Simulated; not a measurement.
# C₂H₂Cl₂F₂: single points with varied inputs

Aim: run C₂H₂Cl₂F₂ under a spread of inputs, and see what each costs and gives.

Computed with an electronic-structure code, Gaussian basis. Level: the settings change from run to run.

## Step 1: The molecule

The structure was relaxed beforehand with PBE0-D4 in a triple-zeta def2 set.

SMILES `FC(F)C(Cl)Cl`, 8 atoms, charge 0, spin multiplicity 1.

Atoms are counted from 1 here; the program's logs count them from 0.

Bond lengths: F1–C2 1.348 Å, C2–F3 1.348 Å, C2–C4 1.524 Å, C2–H7 1.094 Å, C4–Cl5 1.761 Å, C4–Cl6 1.761 Å, C4–H8 1.089 Å. Angles: F1–C2–F3 107.5°, F1–C2–C4 109.1°, F1–C2–H7 109.5°, F3–C2–C4 109.1°, F3–C2–H7 109.5°, C4–C2–H7 112.2°, C2–C4–Cl5 109.4°, C2–C4–Cl6 109.4°, C2–C4–H8 109.7°, Cl5–C4–Cl6 111.6°, Cl5–C4–H8 108.3°, Cl6–C4–H8 108.3°.

As a file:

```xyz
8
C2H2Cl2F2
F     0.40823   -1.13764    1.31455
C     0.67288   -0.31141    0.28230
F     1.28689   -1.03998   -0.67185
C    -0.63968    0.23067   -0.27159
Cl   -0.30988    1.24826   -1.67013
Cl   -1.48687    1.11776    0.99155
H     1.34091    0.48739    0.61706
H    -1.27250   -0.59506   -0.59191
```

## Step 2: RPA/def2-TZVPD

Options: atoms shaken by 0.03 Å.

File in.yaml:

```yaml
crystal:
  periodic: [false, false, false]
  atoms:
    - {symbol: F, position_ang: [0.379179, -1.119981, 1.345552]}
    - {symbol: C, position_ang: [0.705782, -0.306547, 0.262889]}
    - {symbol: F, position_ang: [1.315570, -1.051315, -0.666736]}
    - {symbol: C, position_ang: [-0.611285, 0.231661, -0.288987]}
    - {symbol: Cl, position_ang: [-0.281706, 1.240214, -1.663226]}
    - {symbol: Cl, position_ang: [-1.460634, 1.144025, 1.007246]}
    - {symbol: H, position_ang: [1.285547, 0.523964, 0.587881]}
    - {symbol: H, position_ang: [-1.257667, -0.574240, -0.592106]}
basis:
  gaussian: {orbitals: def2-TZVPD}
hamiltonian: {xc: {name: HF}}
correlation: {method: rpa}
```

Launch:

```
$ dft run in.yaml --threads 4 --pin off --events-out ev --progress --plain --max-ram 10444MiB
```

The program printed:

```text
Functional definition: HF
  name "HF"
  cite "Fock, Z. Phys. 61, 126 (1930) doi:10.1007/BF01340294"
  parent pbe
  exchange = exact_x
  correlation = 0
1695 factors; integrals over basis functions are off by at most 6.4e-4 eV
mean field evaluation 1: about -32512.1104 eV, gradient 3.5e1 eV
mean field evaluation 2: about -32512.2735 eV, gradient 3.5e1 eV
mean field evaluation 4: about -32514.9915 eV, gradient 4.0e0 eV
mean field evaluation 8: about -32515.0581 eV, gradient 3.3e-1 eV
mean field -32515.05869369 eV, -1194.9063674948 hartree, gradient 5.1e-6 eV, S^2 0.000000; 0 other end points of the search recorded, 0 dependent functions left out
14 core orbitals not correlated: weight in the atoms' cores, before any rotation towards them, 1.000 or more for the frozen orbitals, at most 0.000 for the correlated occupied ones
reference -32515.05869369 eV, -1194.9063674948 hartree; 19, 19 occupied and 231, 231 virtual orbitals, 1695 factors
Total energy: -32552.79811162 eV, -1196.2932655228 hartree
```

Wall time 6.5 s (4 threads of Arm Neoverse V1, shared host); peak memory 0.82 GiB.

## Step 3: B2GP-PLYP/aug-pcseg-2

Set apart from the defaults: atoms shaken by 0.15 Å, high accuracy.

File in.yaml:

```yaml
crystal:
  periodic: [false, false, false]
  atoms:
    - {symbol: F, position_ang: [0.149576, -0.869831, 1.529986]}
    - {symbol: C, position_ang: [0.802385, -0.302614, 0.648372]}
    - {symbol: F, position_ang: [1.483161, -1.219294, -0.966670]}
    - {symbol: C, position_ang: [-0.828686, 0.191329, -0.275948]}
    - {symbol: Cl, position_ang: [-0.276594, 1.248047, -1.800894]}
    - {symbol: Cl, position_ang: [-1.574744, 1.191534, 0.931221]}
    - {symbol: H, position_ang: [1.432623, 0.469758, 0.857140]}
    - {symbol: H, position_ang: [-1.402820, -0.518514, -0.557124]}
basis:
  gaussian: {orbitals: aug-pcseg-2}
hamiltonian: {xc: {name: B2GP-PLYP}}
accuracy: high
output: {forces: true}
```

The command is unchanged.

The program printed, shortened:

```text
Functional definition: B2GP-PLYP
  name "B2GP-PLYP"
  cite "Karton, Tarnopolsky, Lamère, Schatz & Martin, J. Phys. Chem. A 112, 12868 (2008) doi:10.1021/jp801805p"
  cite "Becke, Phys. Rev. A 38, 3098 (1988) doi:10.1103/PhysRevA.38.3098"
  cite "Lee, Yang & Parr, Phys. Rev. B 37, 785 (1988) doi:10.1103/PhysRevB.37.785"
[...]
5161 factors; integrals over basis functions are off by at most 3.9e-9 eV
[...]
mean field -32554.54388590 eV, -1196.3574215443 hartree, gradient 6.2e-8 eV, S^2 0.000000; 0 other end points of the search recorded, 0 dependent functions left out; unrestricted orbitals would lower it
14 core orbitals not correlated: weight in the atoms' cores, before any rotation towards them, 1.000 or more for the frozen orbitals, at most 0.000 for the correlated occupied ones
reference -32554.54390809 eV, -1196.3574223598 hartree; 19, 19 occupied and 297, 297 virtual orbitals, 5161 factors
second order -38.66582485 eV of doubles, -0.00000000 eV of singles
[...]
Total energy: -32568.46360503 eV, -1196.8689617874 hartree
Atom 0 at     0.149576    -0.869831     1.529986 Å, force     0.984697    -3.178099     3.438671 eV/Å
Atom 1 at     0.802385    -0.302614     0.648372 Å, force    -6.047290    -0.341255    -8.680359 eV/Å
Atom 2 at     1.483161    -1.219294    -0.966670 Å, force    -0.961937     1.347572     3.883040 eV/Å
Atom 3 at    -0.828686     0.191329    -0.275948 Å, force     8.348571     6.978809     1.134282 eV/Å
Atom 4 at    -0.276594     1.248047    -1.800894 Å, force    -0.959027    -1.374265     1.785042 eV/Å
Atom 5 at    -1.574744     1.191534     0.931221 Å, force    -0.458096     0.193567    -0.090144 eV/Å
Atom 6 at     1.432623     0.469758     0.857140 Å, force     2.439089     1.499959     0.489308 eV/Å
Atom 7 at    -1.402820    -0.518514    -0.557124 Å, force    -3.346008    -5.126287    -1.959841 eV/Å
Dipole moment:    -0.185895     0.114325     0.715523 e Å
```

Run time: 2.2 min. Hardware: 4 threads of Arm Neoverse V1, shared host; peak memory 3.7 GiB.

Largest force 10.940 eV/Å, dipole 3.59 D.

## Step 4: rPW86-PBE/pcseg-2

Set apart from the defaults: unrestricted orbitals, coordinates scaled by 1.05.

File in.yaml:

```yaml
crystal:
  periodic: [false, false, false]
  atoms:
    - {symbol: F, position_ang: [0.428645, -1.194519, 1.380283]}
    - {symbol: C, position_ang: [0.706528, -0.326986, 0.296413]}
    - {symbol: F, position_ang: [1.351239, -1.091984, -0.705439]}
    - {symbol: C, position_ang: [-0.671664, 0.242202, -0.285170]}
    - {symbol: Cl, position_ang: [-0.325376, 1.310677, -1.753631]}
    - {symbol: Cl, position_ang: [-1.561214, 1.173651, 1.041130]}
    - {symbol: H, position_ang: [1.407959, 0.511763, 0.647916]}
    - {symbol: H, position_ang: [-1.336127, -0.624814, -0.621501]}
basis:
  gaussian: {orbitals: pcseg-2}
magnetization: {spin_polarized: true, initial_magnetization: 0}
hamiltonian: {xc: {name: rPW86-PBE}}
output: {forces: true}
```

The command is unchanged.

The program printed, shortened:

```text
Functional definition: rPW86-PBE
  name "rPW86-PBE"
  cite "Murray, Lee & Langreth, J. Chem. Theory Comput. 5, 2754 (2009) doi:10.1021/ct900365q"
  cite "Perdew, Burke & Ernzerhof, Phys. Rev. Lett. 77, 3865 (1996) doi:10.1103/PhysRevLett.77.3865"
  parent pbe
[...]
1274 factors; their error is unknown
[...]
mean field -32623.70258165 eV, -1198.8989567359 hartree, gradient 2.7e-5 eV, S^2 0.000000; 0 other end points of the search recorded, 0 dependent functions left out
[...]
reference -32623.70268305 eV, -1198.8989604621 hartree; 33, 33 occupied and 183, 183 virtual orbitals, 1274 factors
Total energy: -32623.70268305 eV, -1198.8989604621 hartree
Atom 0 at     0.428645    -1.194519     1.380283 Å, force     0.254296     0.827145    -1.124844 eV/Å
Atom 1 at     0.706528    -0.326986     0.296413 Å, force     0.061733     0.423550     0.048254 eV/Å
Atom 2 at     1.351239    -1.091984    -0.705439 Å, force    -0.689487     0.722259     1.008476 eV/Å
Atom 3 at    -0.671664     0.242202    -0.285170 Å, force     0.044193    -0.830862    -0.021170 eV/Å
Atom 4 at    -0.325376     1.310677    -1.753631 Å, force    -0.182244    -0.620105     0.895015 eV/Å
Atom 5 at    -1.561214     1.173651     1.041130 Å, force     0.560393    -0.537765    -0.784578 eV/Å
Atom 6 at     1.407959     0.511763     0.647916 Å, force    -0.884218    -1.211329    -0.450688 eV/Å
Atom 7 at    -1.336127    -0.624814    -0.621501 Å, force     0.835333     1.227107     0.429536 eV/Å
Dipole moment:    -0.032388     0.084816    -0.010141 e Å
```

Wall time 8.5 s (4 threads of Arm Neoverse V1, shared host); peak memory 0.42 GiB.

Largest force 1.566 eV/Å, dipole 0.44 D, ⟨S²⟩ 0.000.

## Step 5: r2SCAN/6-31G

This run has charge +1, multiplicity 2, atoms shaken by 0.15 Å, D3(BJ) with three-body dispersion, the search for lower states set to off.

File in.yaml:

```yaml
crystal:
  periodic: [false, false, false]
  atoms:
    - {symbol: F, position_ang: [0.486295, -0.988061, 1.311756]}
    - {symbol: C, position_ang: [0.770550, -0.298147, 0.323824]}
    - {symbol: F, position_ang: [1.414785, -1.208818, -0.479088]}
    - {symbol: C, position_ang: [-0.484892, 0.222258, -0.125419]}
    - {symbol: Cl, position_ang: [-0.252527, 1.134589, -1.348661]}
    - {symbol: Cl, position_ang: [-1.569098, 1.274849, 1.135419]}
    - {symbol: H, position_ang: [1.206724, 0.680854, 0.625411]}
    - {symbol: H, position_ang: [-1.142218, -0.798917, -0.573554]}
basis:
  gaussian: {orbitals: 6-31G}
total_charge: 1
magnetization: {spin_polarized: true, initial_magnetization: 1}
hamiltonian: {xc: {name: r2SCAN}, dispersion: d3bjatm}
scf: {lower_state_search: off}
output: {forces: true}
```

Launched as before.

The program printed, shortened:

```text
Functional definition: r2SCAN
  name "r2SCAN"
  cite "Furness, Kaplan, Ning, Perdew & Sun, J. Phys. Chem. Lett. 11, 8208 (2020) doi:10.1021/acs.jpclett.0c02405"
  cite "Furness, Kaplan, Ning, Perdew & Sun, J. Phys. Chem. Lett. 11, 9248 (2020) doi:10.1021/acs.jpclett.0c03077"
  parent r2scan
[...]
748 factors; integrals over basis functions are off by at most 1.8e-4 eV
[...]
mean field -32561.74291258 eV, -1196.6219808954 hartree, gradient 2.1e-6 eV, S^2 0.752531; 0 other end points of the search recorded, 0 dependent functions left out
[...]
reference -32561.74291931 eV, -1196.6219811427 hartree; 33, 32 occupied and 33, 34 virtual orbitals, 748 factors
Total energy: -32561.79587790 eV, -1196.6239273348 hartree
Atom 0 at     0.486295    -0.988061     1.311756 Å, force    -1.493966    -4.600933     8.522008 eV/Å
Atom 1 at     0.770550    -0.298147     0.323824 Å, force     3.448714     1.957519    -0.798851 eV/Å
Atom 2 at     1.414785    -1.208818    -0.479088 Å, force     0.689726     1.161424    -1.983147 eV/Å
Atom 3 at    -0.484892     0.222258    -0.125419 Å, force    -7.060597    -4.021443     1.511662 eV/Å
Atom 4 at    -0.252527     1.134589    -1.348661 Å, force     1.066524     5.992737    -9.050489 eV/Å
Atom 5 at    -1.569098     1.274849     1.135419 Å, force     0.504513    -1.744674     0.104389 eV/Å
Atom 6 at     1.206724     0.680854     0.625411 Å, force     1.927329    -0.926916    -0.276990 eV/Å
Atom 7 at    -1.142218    -0.798917    -0.573554 Å, force     0.917757     2.182287     1.971418 eV/Å
Dipole moment:    -0.204971     0.257138    -0.223462 e Å
Checks for a lower state left out: stability, starts, cluster_reference, orbital_swaps, neighbouring_geometries, increment
```

Wall time 2.6 s (4 threads of Arm Neoverse V1, shared host).

Largest force 10.907 eV/Å, ⟨S²⟩ 0.753.

(Part 1 of 2 ends here.)
